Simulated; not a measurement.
In plane-wave PAW PBEsol, IrO$_{2}$ in the rutile structure (P4_2/mnm) relaxes to a = 4.471 Å, c = 3.155 Å. Ir has 6 nearest neighbours from 1.95 Å (octahedral); O has 3 nearest neighbours from 1.95 Å (trigonal planar). Against the elements it lies at -0.84 eV/atom, with no fitted shifts.

Electronic character: metallic (no gap). Gap from PBEsol with spin–orbit coupling: none (metallic).

An equation-of-state fit gives a bulk modulus of 290 GPa. The relaxed-ion elastic constants in GPa are C11 = 333, C12 = 280, C13 = 216, C33 = 666, C44 = 111, C66 = 233. The elastic constants imply a Debye temperature near 454 K. The highest mode at Γ lies at 748 cm⁻¹.

Measured, for comparison: a (Å) 4.505 [room temperature; as given in Zenji Hiroi, Progress in Solid State Chemistry (2015), arXiv:1503.02262] against 4.471; c (Å) 3.159 [room temperature; as given in Zenji Hiroi, Progress in Solid State Chemistry (2015), arXiv:1503.02262] against 3.155; ΔH_f (eV/atom) -0.84 [room temperature; 298 K; sources disagree; as given in arXiv:1811.08952] against -0.84. The calculation is for a static lattice.

Symmetry was held in the PBEsol relaxation. No spin polarisation was allowed. As this level gives no gap, shear constants depend on the k-mesh and smearing (Fermi–Dirac, 0.1 eV here). As this level gives no gap, phonon frequencies hold no LO–TO term and depend on the k-mesh and smearing (Fermi–Dirac, 0.1 eV here). The references are the lowest solids computed at this level, not always the standard phases (solids in place of the gases). Scalar-relativistic: spin–orbit coupling is off unless named, which matters more the heavier the elements.

Potentials: the earlier of the program's two PAW sets. The files were generated under PBE; for other functionals the program regenerates the frozen cores, and for LDA and PBEsol the local potential too.
